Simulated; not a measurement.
# CH5B: a spread of methods and bases

Aim: run CH5B under a spread of inputs, and see what each costs and gives.

Method: the settings change from run to run; program: unnamed code, Gaussian basis.

## Step 1: The relaxed structure

The structure was relaxed beforehand with PBE0-D4 in a triple-zeta def2 set.

7 atoms, charge 0, spin multiplicity 1.

Atoms are counted from 1 here; the program's logs count them from 0.

Bond lengths: B1–C2 1.548 Å, B1–H3 1.199 Å, B1–H4 1.199 Å, C2–H5 1.091 Å, C2–H6 1.105 Å, C2–H7 1.091 Å. Angles: C2–B1–H3 120.9°, C2–B1–H4 120.9°, H3–B1–H4 118.1°, B1–C2–H5 115.2°, B1–C2–H6 103.3°, B1–C2–H7 115.2°, H5–C2–H6 105.7°, H5–C2–H7 110.4°, H6–C2–H7 105.7°.

## Step 2: B2PLYP/aug-cc-pVTZ

Set apart from the defaults: atoms shaken by 0.15 Å.

Contents of in.yaml:

```yaml
crystal:
  periodic: [false, false, false]
  atoms:
    - {symbol: B, position_ang: [-0.119617, -1.176931, -0.332281]}
    - {symbol: C, position_ang: [0.403983, 0.760841, -0.047685]}
    - {symbol: H, position_ang: [0.419272, -1.501439, 0.650765]}
    - {symbol: H, position_ang: [-1.099179, -1.338682, -0.554018]}
    - {symbol: H, position_ang: [0.557217, 0.821580, 0.935021]}
    - {symbol: H, position_ang: [0.850729, 0.553163, -0.644878]}
    - {symbol: H, position_ang: [-0.782388, 1.560883, -0.237108]}
basis:
  gaussian: {orbitals: aug-cc-pVTZ}
hamiltonian: {xc: {name: B2PLYP}}
output: {forces: true}
```

Command:

```
> dft run in.yaml --threads 2 --pin off --events-out ev --progress --plain --max-ram 32768MiB --backend cpu
```

Output (excerpt; [...] marks lines left out):

```text
Functional definition: B2PLYP
  name "B2PLYP"
  cite "Grimme, J. Chem. Phys. 124, 034108 (2006) doi:10.1063/1.2148954"
  cite "Becke, Phys. Rev. A 38, 3098 (1988) doi:10.1103/PhysRevA.38.3098"
  cite "Lee, Yang & Parr, Phys. Rev. B 37, 785 (1988) doi:10.1103/PhysRevB.37.785"
[...]
1147 factors; integrals over basis functions are off by at most 1.0e-3 eV
[...]
mean field -1782.18622660 eV, -65.4941358185 hartree, gradient 4.0e-6 eV, S^2 0.000000; 0 other end points of the search recorded, 0 dependent functions left out
2 core orbitals not correlated: weight in the atoms' cores, before any rotation towards them, 1.000 or more for the frozen orbitals, at most 0.000 for the correlated occupied ones
reference -1782.18639683 eV, -65.4941420741 hartree; 6, 6 occupied and 199, 199 virtual orbitals, 1147 factors
second order -10.07619550 eV of doubles, -0.00000000 eV of singles
[...]
Total energy: -1784.90696961 eV, -65.5941212798 hartree
Atom 0 at    -0.119617    -1.176931    -0.332281 Å, force     4.483290     5.510812     5.173570 eV/Å
Atom 1 at     0.403983     0.760841    -0.047685 Å, force   -23.060967     5.572135    16.949598 eV/Å
Atom 2 at     0.419272    -1.501439     0.650765 Å, force     0.912766    -1.627662    -0.477514 eV/Å
Atom 3 at    -1.099179    -1.338682    -0.554018 Å, force    -5.645018    -1.887067    -2.844038 eV/Å
Atom 4 at     0.557217     0.821580     0.935021 Å, force     1.389826     0.073524     3.257244 eV/Å
Atom 5 at     0.850729     0.553163    -0.644878 Å, force    17.842286    -5.059479   -22.086634 eV/Å
Atom 6 at    -0.782388     1.560883    -0.237108 Å, force     4.077817    -2.582264     0.027774 eV/Å
Dipole moment:     0.048880    -0.261090    -0.122701 e Å
```

Wall time 14 s (2 threads, shared host); peak memory 0.67 GiB.

Largest force 29.157 eV/Å, dipole 1.41 D.

## Step 3: wB97M-V/aug-cc-pVTZ

This run has multiplicity 3, a grid of angular degree 23, high accuracy.

Contents of in.yaml:

```yaml
crystal:
  periodic: [false, false, false]
  atoms:
    - {symbol: B, position_ang: [-0.244307, -0.850159, 0.043203]}
    - {symbol: C, position_ang: [0.145983, 0.647658, 0.009475]}
    - {symbol: H, position_ang: [0.303606, -1.612897, 0.788144]}
    - {symbol: H, position_ang: [-1.055040, -1.292671, -0.720888]}
    - {symbol: H, position_ang: [0.563848, 1.040392, 0.938142]}
    - {symbol: H, position_ang: [0.969499, 0.679929, -0.726687]}
    - {symbol: H, position_ang: [-0.622389, 1.319647, -0.376987]}
basis:
  gaussian: {orbitals: aug-cc-pVTZ, final_grid: {core_spheres: 8, valence_spheres: 7, degree: 23}}
magnetization: {spin_polarized: true, initial_magnetization: 2}
hamiltonian: {xc: {name: wB97M-V}}
accuracy: high
output: {forces: true}
```

Same command.

Output (excerpt; [...] marks lines left out):

```text
Functional definition: wB97M-V
  name "wB97M-V"
  cite "Mardirossian & Head-Gordon, J. Chem. Phys. 144, 214110 (2016) doi:10.1063/1.4952647"
  cite "Becke, J. Chem. Phys. 107, 8554 (1997) doi:10.1063/1.475007"
  cite "Vydrov & Van Voorhis, J. Chem. Phys. 133, 244103 (2010) doi:10.1063/1.3521275"
  # Of w^i u^j: cxij and so on, Table III.
[...]
  gx(w, u) = 1 - cx + cx01*u + cx10*w
  gss(w, u) = css00 + css04*u^4 + css10*w + css20*w^2 + css43*w^4*u^3
  gos(w, u) = cos00 + cos10*w + (cos20 + cos21*u)*w^2 + (cos60 + cos61*u)*w^6
[...]
      + integral(e_c_pw_mod_opposite_spin*gos(b97_w_opposite, b97_u_opposite)) + vv10(b, c)
3123 factors; integrals over basis functions are off by at most 3.2e-9 eV
531 factors; integrals over basis functions are off by at most 1.8e-9 eV
[...]
mean field -1787.95735690 eV, -65.7062209452 hartree, gradient 9.3e-8 eV, S^2 2.004568; 2 other end points of the search recorded, 0 dependent functions left out
[...]
reference -1787.95736303 eV, -65.7062211703 hartree; 9, 7 occupied and 198, 200 virtual orbitals, 3123 factors
Total energy: -1787.95736303 eV, -65.7062211703 hartree
Atom 0 at    -0.244307    -0.850159     0.043203 Å, force     0.349132     3.850035     0.497127 eV/Å
Atom 1 at     0.145983     0.647658     0.009475 Å, force     1.022057    -1.087351    -1.152237 eV/Å
Atom 2 at     0.303606    -1.612897     0.788144 Å, force    -0.095343    -1.892997     0.281792 eV/Å
Atom 3 at    -1.055040    -1.292671    -0.720888 Å, force    -0.673586    -1.757532    -0.360672 eV/Å
Atom 4 at     0.563848     1.040392     0.938142 Å, force    -0.282081     0.170976     0.274894 eV/Å
Atom 5 at     0.969499     0.679929    -0.726687 Å, force    -0.051933     0.550546     0.165687 eV/Å
Atom 6 at    -0.622389     1.319647    -0.376987 Å, force    -0.268245     0.166324     0.293408 eV/Å
Dipole moment:     0.034160     0.031039    -0.024023 e Å
```

Run time: 44 s. Hardware: 2 threads, shared host; peak memory 1.3 GiB.

Largest force 3.898 eV/Å, dipole 0.25 D, ⟨S²⟩ 2.005.

## Step 4: wB97X-V/aug-cc-pVDZ

Options: relativity set to none, high accuracy.

Edit in.yaml of step 3 so:

```diff
@@ -11,5 +11,4 @@
 basis:
-  gaussian: {orbitals: aug-cc-pVTZ, final_grid: {core_spheres: 8, valence_spheres: 7, degree: 23}}
-magnetization: {spin_polarized: true, initial_magnetization: 2}
-hamiltonian: {xc: {name: wB97M-V}}
+  gaussian: {orbitals: aug-cc-pVDZ}
+hamiltonian: {xc: {name: wB97X-V}, pseudopotentials: {relativity: none}}
 accuracy: high
```

Same command.

Output:

```text
Functional definition: wB97X-V
  name "wB97X-V"
  cite "Mardirossian & Head-Gordon, Phys. Chem. Chem. Phys. 16, 9904 (2014) doi:10.1039/C3CP54374A"
  cite "Becke, J. Chem. Phys. 107, 8554 (1997) doi:10.1063/1.475007"
  cite "Vydrov & Van Voorhis, J. Chem. Phys. 133, 244103 (2010) doi:10.1063/1.3521275"
  parameter omega = 0.3/bohr
  parameter cx = 0.167
  parameter cx1 = 0.603
  parameter cx2 = 1.194
  parameter css0 = 0.556
  parameter css1 = -0.257
  parameter cos0 = 1.219
  parameter cos1 = -1.850
  parameter b = 6.0
  parameter c = 0.01
  exchange = spin_sum(e_x_unif_sr(omega)*poly(b97_u_x, 1 - cx, cx1, cx2)) + cx*exact_x_sr(omega) + exact_x_lr(omega)
  correlation = spin_sum(e_c_pw_same_spin*poly(b97_u_same, css0, css1))
      + integral(e_c_pw_opposite_spin*poly(b97_u_opposite, cos0, cos1)) + vv10(b, c)
1800 factors; integrals over basis functions are off by at most 3.0e-9 eV
439 factors; integrals over basis functions are off by at most 2.0e-9 eV
mean field evaluation 1: about -1790.9521 eV, gradient 3.5e1 eV
mean field evaluation 2: about -1792.5785 eV, gradient 2.3e1 eV
mean field evaluation 4: about -1793.8315 eV, gradient 2.9e-1 eV
mean field evaluation 8: about -1793.8337 eV, gradient 2.3e-3 eV
mean field evaluation 16: about -1793.8337 eV, gradient 2.6e-7 eV
mean field -1793.83374984 eV, -65.9221744025 hartree, gradient 4.1e-8 eV, S^2 0.000000; 0 other end points of the search recorded, 0 dependent functions left out
the calculation of the forces begins
reference -1793.83374927 eV, -65.9221743815 hartree; 8, 8 occupied and 83, 83 virtual orbitals, 1800 factors
Total energy: -1793.83374927 eV, -65.9221743815 hartree
Atom 0 at    -0.244307    -0.850159     0.043203 Å, force    -0.028424    -0.083206     0.007883 eV/Å
Atom 1 at     0.145983     0.647658     0.009475 Å, force     0.023845     0.080816    -0.004941 eV/Å
Atom 2 at     0.303606    -1.612897     0.788144 Å, force     0.110621    -0.145344     0.151765 eV/Å
Atom 3 at    -1.055040    -1.292671    -0.720888 Å, force    -0.163180    -0.080729    -0.152217 eV/Å
Atom 4 at     0.563848     1.040392     0.938142 Å, force     0.091333     0.083494     0.224834 eV/Å
Atom 5 at     0.969499     0.679929    -0.726687 Å, force     0.155251    -0.004595    -0.140826 eV/Å
Atom 6 at    -0.622389     1.319647    -0.376987 Å, force    -0.189444     0.149563    -0.086498 eV/Å
Dipole moment:     0.047526     0.127432    -0.015835 e Å
```

Wall time 15 s (2 threads, shared host); peak memory 0.39 GiB.

Largest force 0.257 eV/Å, dipole 0.66 D.

## Step 5: r2SCAN0/6-31++G**

Options: charge +1, multiplicity 2, atoms shaken by 0.08 Å, D4 dispersion, relativity set to scalar.

Contents of in.yaml:

```yaml
crystal:
  periodic: [false, false, false]
  atoms:
    - {symbol: B, position_ang: [-0.285782, -0.901246, 0.000565]}
    - {symbol: C, position_ang: [-0.034227, 0.725472, -0.039250]}
    - {symbol: H, position_ang: [0.242847, -1.678256, 0.761846]}
    - {symbol: H, position_ang: [-0.919656, -1.229946, -0.715250]}
    - {symbol: H, position_ang: [0.675642, 1.209212, 0.925811]}
    - {symbol: H, position_ang: [1.006401, 0.514171, -0.769004]}
    - {symbol: H, position_ang: [-0.683339, 1.175677, -0.345015]}
basis:
  gaussian: {orbitals: "6-31++G**"}
total_charge: 1
magnetization: {spin_polarized: true, initial_magnetization: 1}
hamiltonian: {xc: {name: r2SCAN0}, dispersion: d4, pseudopotentials: {relativity: scalar}}
```

Launched as before.

Output (excerpt; [...] marks lines left out):

```text
Functional definition: r2SCAN0
  name "r2SCAN0"
  cite "Bursch, Neugebauer, Ehlert & Grimme, J. Chem. Phys. 156, 134105 (2022) doi:10.1063/5.0086040"
  cite "Furness, Kaplan, Ning, Perdew & Sun, J. Phys. Chem. Lett. 11, 8208 (2020) doi:10.1021/acs.jpclett.0c02405"
  cite "Furness, Kaplan, Ning, Perdew & Sun, J. Phys. Chem. Lett. 11, 9248 (2020) doi:10.1021/acs.jpclett.0c03077"
  parent r2scan
[...]
696 factors; their error is unknown
[...]
mean field -1778.77583266 eV, -65.3688061527 hartree, gradient 1.3e-5 eV, S^2 0.757342; 2 other end points of the search recorded, 0 dependent functions left out
reference -1778.77584270 eV, -65.3688065217 hartree; 8, 7 occupied and 60, 61 virtual orbitals, 696 factors
Total energy: -1778.78785680 eV, -65.3692480316 hartree
Relativity: scalar
```

Wall time 2.9 s (2 threads, shared host).

⟨S²⟩ 0.757.

(Continued in part 2 of 2.)
